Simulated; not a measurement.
**NH3+ (doublet): one geometry, many settings**

Aim: run NH3+ (doublet) at one geometry under a spread of methods and options, and see what each costs and gives.

Method: the settings change from run to run; program: unnamed code, Gaussian basis.

14 further runs of the same task are left out: 4 that didn't finish, 10 set aside as unsound or not needed. Runs told in other sessions of the task aren't counted.

### 1 The geometry

The geometry is a PBE0/def2-TZVP stationary point (not a proven minimum) of the parent state, kept for this charge and spin.

4 atoms, charge 1, spin multiplicity 2.

Atoms are counted from 1 here; the program's logs count them from 0.

Bond lengths: N1–H2 1.012 Å, N1–H3 1.012 Å, N1–H4 1.012 Å. Angles: H2–N1–H3 107.1°, H2–N1–H4 107.1°, H3–N1–H4 107.1°.

### 2 HF (ROHF)/cc-pVDZ

in.yaml reads:

```yaml
crystal:
  periodic: [false, false, false]
  atoms:
    - {symbol: N, position_ang: [0.000346, -0.000071, -0.066679]}
    - {symbol: H, position_ang: [0.938533, 0.012953, 0.313733]}
    - {symbol: H, position_ang: [-0.482601, 0.808210, 0.305505]}
    - {symbol: H, position_ang: [-0.460745, -0.820176, 0.307354]}
basis:
  gaussian: {orbitals: cc-pVDZ}
total_charge: 1
magnetization: {spin_polarized: false, initial_magnetization: 1}
hamiltonian: {xc: hf}
output: {orbitals: {seedname: orbitals}}
```

Launch:

```
$ dft run in.yaml --threads 1 --pin off --events-out ev --progress --plain --max-ram 2393MiB
```

What it wrote:

```text
Functional definition: HF
  name "HF"
  cite "Fock, Z. Phys. 61, 126 (1930) doi:10.1007/BF01340294"
  parent pbe
  exchange = exact_x
  correlation = 0
265 factors; integrals over basis functions are off by at most 1.3e-3 eV
mean field evaluation 1: about -1518.1893 eV, gradient 2.8e1 eV
mean field evaluation 2: about -1518.1885 eV, gradient 2.8e1 eV
mean field evaluation 4: about -1519.8865 eV, gradient 1.6e0 eV
mean field evaluation 8: about -1519.8976 eV, gradient 1.3e-4 eV
mean field -1519.89762156 eV, -55.8552073687 hartree, gradient 1.7e-5 eV, S^2 0.750000; 0 other end points of the search recorded, 0 dependent functions left out
reference -1519.89762156 eV, -55.8552073687 hartree; 5, 4 occupied and 24, 25 virtual orbitals, 265 factors
Total energy: -1519.89762156 eV, -55.8552073687 hartree
```

Run time: 0.12 s. Hardware: 1 thread of Arm Neoverse N1, shared host.

### 3 CCSD(T) on UHF/6-31G*

Changes to in.yaml since step 2:

```diff
@@ -8,6 +8,7 @@
 basis:
-  gaussian: {orbitals: cc-pVDZ}
+  gaussian: {orbitals: "6-31G*", fitting: {mean_field: def2-universal-jkfit}}
 total_charge: 1
-magnetization: {spin_polarized: false, initial_magnetization: 1}
-hamiltonian: {xc: hf}
-output: {orbitals: {seedname: orbitals}}
+magnetization: {spin_polarized: true, initial_magnetization: 1}
+correlation: {method: ccsd_t, electrons: all, diis_vectors: 1}
+accuracy: high
+output: {forces: true}
```

Same command.

What it wrote, cut to the lines that bear on the results:

```text
Functional definition: HF
  name "HF"
  cite "Fock, Z. Phys. 61, 126 (1930) doi:10.1007/BF01340294"
  parent pbe
[...]
131 factors; integrals over basis functions are off by at most 2.5e-2 eV
[...]
mean field -1519.60335102 eV, -55.8443931257 hartree, gradient 7.6e-9 eV, S^2 0.757193; 0 other end points of the search recorded, 0 dependent functions left out
reference -1519.60335102 eV, -55.8443931257 hartree; 5, 4 occupied and 16, 17 virtual orbitals, 131 factors
second order -3.64839436 eV of doubles, -0.00000000 eV of singles
cycle   1  -4.02839330 eV  change   -3.8e-1 eV  update   3.4e-2
[...]
cycle  26  -4.17144365 eV  change   7.3e-10 eV  update  4.7e-10
perturbative correction -0.04700529 eV, -0.0017274125 hartree
[...]
Total energy: -1523.82179996 eV, -55.9994182649 hartree
Atom 0 at     0.000346    -0.000071    -0.066679 Å, force    -0.017213     0.003534     3.315761 eV/Å
Atom 1 at     0.938533     0.012953     0.313733 Å, force     1.639688     0.020762    -1.096793 eV/Å
Atom 2 at    -0.482601     0.808210     0.305505 Å, force    -0.830230     1.402919    -1.111091 eV/Å
Atom 3 at    -0.460745    -0.820176     0.307354 Å, force    -0.792245    -1.427215    -1.107877 eV/Å
Dipole moment:    -0.001332     0.000273     0.256445 e Å
```

It took 0.78 s on 1 thread of Arm Neoverse N1, shared host.

From the report: ⟨S²⟩ of the determinant 0.757 (pure doublet: 0.75); correlation -4.2184 eV; T1 0.005; largest double amplitude 0.04.

### 4 CASCI(5,6)/cc-pVDZ

in.yaml reads:

```yaml
crystal:
  periodic: [false, false, false]
  atoms:
    - {symbol: N, position_ang: [0.000346, -0.000071, -0.066679]}
    - {symbol: H, position_ang: [0.938533, 0.012953, 0.313733]}
    - {symbol: H, position_ang: [-0.482601, 0.808210, 0.305505]}
    - {symbol: H, position_ang: [-0.460745, -0.820176, 0.307354]}
basis:
  gaussian: {orbitals: cc-pVDZ}
total_charge: 1
magnetization: {spin_polarized: false, initial_magnetization: 1}
correlation: {active_space: {window: {electrons: 5, orbitals: 6}, fixed_orbitals: true}}
output: {forces: true}
```

Launched as before.

What it wrote, cut to the lines that bear on the results:

```text
Functional definition: HF
  name "HF"
  cite "Fock, Z. Phys. 61, 126 (1930) doi:10.1007/BF01340294"
  parent pbe
[...]
265 factors; integrals over basis functions are off by at most 1.3e-3 eV
[...]
mean field -1519.89762156 eV, -55.8552073687 hartree, gradient 2.7e-6 eV, S^2 0.750000; 0 other end points of the search recorded, 0 dependent functions left out
reference -1519.89762156 eV, -55.8552073687 hartree; 5, 4 occupied and 24, 25 virtual orbitals, 265 factors
state -1520.06587598 eV, -55.8613906047 hartree
[...]
Total energy: -1520.06587598 eV, -55.8613906047 hartree
Atom 0 at     0.000346    -0.000071    -0.066679 Å, force    -0.016958     0.003481     3.266660 eV/Å
Atom 1 at     0.938533     0.012953     0.313733 Å, force     1.330386     0.016628    -1.082028 eV/Å
Atom 2 at    -0.482601     0.808210     0.305505 Å, force    -0.672112     1.137219    -1.093619 eV/Å
Atom 3 at    -0.460745    -0.820176     0.307354 Å, force    -0.641315    -1.157329    -1.091014 eV/Å
Dipole moment:    -0.001169     0.000240     0.225116 e Å
```

Wall time 0.21 s (1 thread of Arm Neoverse N1, shared host).

From the report: 152 determinants; active occupations 2.00, 2.00, 1.00, 0.00, 0.00, 0.00.

### 5 NEVPT2(5,3)/STO-3G

Changes to in.yaml since step 4:

```diff
@@ -8,6 +8,6 @@
 basis:
-  gaussian: {orbitals: cc-pVDZ}
+  gaussian: {orbitals: STO-3G}
 total_charge: 1
 magnetization: {spin_polarized: false, initial_magnetization: 1}
-correlation: {active_space: {window: {electrons: 5, orbitals: 6}, fixed_orbitals: true}}
-output: {forces: true}
+correlation: {method: sc_nevpt2, electrons: outside_noble_gas, active_space: {window: {electrons: 5, orbitals: 3}, states: [{multiplicity: 2, weights: [1, 0.5, 0.5]}], root: 0}}
+scf: {lower_state_search: light}
```

Same command.

What it wrote, cut to the lines that bear on the results:

```text
Functional definition: HF
  name "HF"
  cite "Fock, Z. Phys. 61, 126 (1930) doi:10.1007/BF01340294"
  parent pbe
[...]
108 factors; integrals over basis functions are off by at most 2.0e-8 eV
[...]
mean field -1501.30424962 eV, -55.1719135531 hartree, gradient 5.6e-6 eV, S^2 0.750000; 0 other end points of the search recorded, 0 dependent functions left out
reference -1501.30424962 eV, -55.1719135531 hartree; 5, 4 occupied and 3, 4 virtual orbitals, 108 factors
state -1501.26951566 eV, -55.1706371034 hartree
state -1494.04567800 eV, -54.9051659659 hartree
state -1494.04567735 eV, -54.9051659423 hartree
state -1501.26951566 eV, -55.1706371034 hartree; corrected -1502.35401568 eV, -55.2104917441 hartree
state -1494.04567800 eV, -54.9051659659 hartree; corrected -1494.97938471 eV, -54.9394790546 hartree
state -1494.04567735 eV, -54.9051659423 hartree; corrected -1494.97938406 eV, -54.9394790309 hartree
Total energy: -1502.35401568 eV, -55.2104917441 hartree
```

Run time: 0.09 s. Hardware: 1 thread of Arm Neoverse N1, shared host.

From the report: 2 determinants; active occupations (of the averaged states) 1.75, 1.75, 1.50.

### 6 BCCD/def2-SVPD

in.yaml reads:

```yaml
crystal:
  periodic: [false, false, false]
  atoms:
    - {symbol: N, position_ang: [0.000346, -0.000071, -0.066679]}
    - {symbol: H, position_ang: [0.938533, 0.012953, 0.313733]}
    - {symbol: H, position_ang: [-0.482601, 0.808210, 0.305505]}
    - {symbol: H, position_ang: [-0.460745, -0.820176, 0.307354]}
basis:
  gaussian: {orbitals: def2-SVPD}
total_charge: 1
magnetization: {spin_polarized: false, initial_magnetization: 1}
hamiltonian: {xc: {name: r2SCAN}}
correlation: {method: bccd, electrons: all}
output: {forces: true}
```

The command is unchanged.

What it wrote, cut to the lines that bear on the results:

```text
Functional definition: r2SCAN
  name "r2SCAN"
  cite "Furness, Kaplan, Ning, Perdew & Sun, J. Phys. Chem. Lett. 11, 8208 (2020) doi:10.1021/acs.jpclett.0c02405"
  cite "Furness, Kaplan, Ning, Perdew & Sun, J. Phys. Chem. Lett. 11, 9248 (2020) doi:10.1021/acs.jpclett.0c03077"
  parent r2scan
[...]
431 factors; integrals over basis functions are off by at most 1.1e-3 eV
[...]
mean field -1526.21370764 eV, -56.0873192511 hartree, gradient 2.6e-6 eV, S^2 0.750000; 0 other end points of the search recorded, 0 dependent functions left out
[...]
reference -1518.54522847 eV, -55.8055078392 hartree; 5, 4 occupied and 39, 40 virtual orbitals, 431 factors
second order -4.21482043 eV of doubles, -0.13752961 eV of singles
cycle   1  -4.71795048 eV  change   -3.7e-1 eV  update   3.3e-2
[...]
cycle  10  -4.84241712 eV  change   -1.3e-6 eV  update   9.2e-7
[...]
Total energy: -1523.38764559 eV, -55.9834633862 hartree
Atom 0 at     0.000346    -0.000071    -0.066679 Å, force    -0.015853     0.003255     3.053935 eV/Å
Atom 1 at     0.938533     0.012953     0.313733 Å, force     1.553156     0.019700    -1.009964 eV/Å
Atom 2 at    -0.482601     0.808210     0.305505 Å, force    -0.786644     1.329043    -1.023508 eV/Å
Atom 3 at    -0.460745    -0.820176     0.307354 Å, force    -0.750659    -1.351998    -1.020463 eV/Å
Dipole moment:    -0.001107     0.000227     0.213128 e Å
```

Wall time 7 s (1 thread of Arm Neoverse N1, shared host).

From the report: correlation -4.8424 eV; largest double amplitude 0.02.

### 7 NEVPT2(5,8)/6-31G

Changes to in.yaml since step 6:

```diff
@@ -8,7 +8,8 @@
 basis:
-  gaussian: {orbitals: def2-SVPD}
+  gaussian: {orbitals: 6-31G}
 total_charge: 1
 magnetization: {spin_polarized: false, initial_magnetization: 1}
-hamiltonian: {xc: {name: r2SCAN}}
-correlation: {method: bccd, electrons: all}
+hamiltonian: {pseudopotentials: {relativity: scalar}}
+correlation: {method: sc_nevpt2, electrons: all, active_space: {window: {electrons: 5, orbitals: 8}}}
+scf: {lower_state_search: full}
 output: {forces: true}
```

Launched as before.

What it wrote, cut to the lines that bear on the results:

```text
Functional definition: HF
  name "HF"
  cite "Fock, Z. Phys. 61, 126 (1930) doi:10.1007/BF01340294"
  parent pbe
[...]
228 factors; integrals over basis functions are off by at most 2.9e-4 eV
[...]
mean field -1519.80002068 eV, -55.8516206024 hartree, gradient 2.0e-6 eV, S^2 0.750000; 3 other end points of the search recorded, 0 dependent functions left out
reference -1519.80002068 eV, -55.8516206024 hartree; 5, 4 occupied and 10, 11 virtual orbitals, 228 factors
state -1521.51548156 eV, -55.9146626273 hartree
state -1521.51548156 eV, -55.9146626273 hartree; corrected -1522.44511021 eV, -55.9488258499 hartree
the orbitals are reached from a further start. From the first start the search ends at -1521.51547785 eV, -55.9146624909 hartree
[...]
WARN: the results are in doubt because the forces break the atoms' symmetry
Total energy: -1522.44511021 eV, -55.9488258499 hartree
Relativity: scalar
Atom 0 at     0.000346    -0.000071    -0.066679 Å, force    -0.240464    -0.388782     3.957126 eV/Å
Atom 1 at     0.938533     0.012953     0.313733 Å, force     1.707143     0.016122    -1.250513 eV/Å
Atom 2 at    -0.482601     0.808210     0.305505 Å, force    -0.868110     1.457224    -1.265421 eV/Å
Atom 3 at    -0.460745    -0.820176     0.307354 Å, force    -0.598569    -1.084565    -1.441192 eV/Å
Dipole moment:    -0.008801    -0.012869     0.276370 e Å
In doubt: the forces break the atoms' symmetry
```

It took 10 s on 1 thread of Arm Neoverse N1, shared host.

From the report: 1,568 determinants; active occupations 1.98, 1.97, 1.00, 0.02, 0.02, 0.00, 0.00, 0.00. The program marks this result as in doubt; its last lines say why.

### 8 The runs in one table

Where basis and cores are those of an earlier UCCSDT(Q)/cc-pVDZ run (-1524.4986 eV), and the records show the same count of frozen orbitals and kind of state, the miss against it is given; a blank cell means that this couldn't be shown. † marks a result that the program doubts.

```tsv
level	correlated	functions	energy (eV)	from UCCSDT(Q) (meV)	time
HF (ROHF)/cc-pVDZ		29	-1519.8976	4601.0	0.12 s
CCSD(T) on UHF/6-31G*	all	21	-1523.8218		0.78 s
CASCI(5,6)/cc-pVDZ		29	-1520.0659	4432.7	0.21 s
NEVPT2(5,3)/STO-3G (lowest root of an average)	outside noble gas	8	-1502.3540		0.09 s
BCCD/def2-SVPD (on r2SCAN orbitals)	all	44	-1523.3876		7 s
NEVPT2(5,8)/6-31G (relativity set) †	all	15	-1522.4451		10 s
```

### 9 Results

| quantity | value |
| --- | --- |
| runs | 6 |
| quickest | NEVPT2(5,3)/STO-3G (lowest root of an average), 0.09 s |
| slowest | NEVPT2(5,8)/6-31G (relativity set) †, 10 s |

Total energies in different bases, with other cores or another treatment of relativity can't be set against each other. NEVPT2(5,8)/6-31G (relativity set) † took 111 times as long as NEVPT2(5,3)/STO-3G (lowest root of an average); the jobs differ in more than the method. Hartree-Fock, CASSCF and CASCI lack dynamic correlation by design.
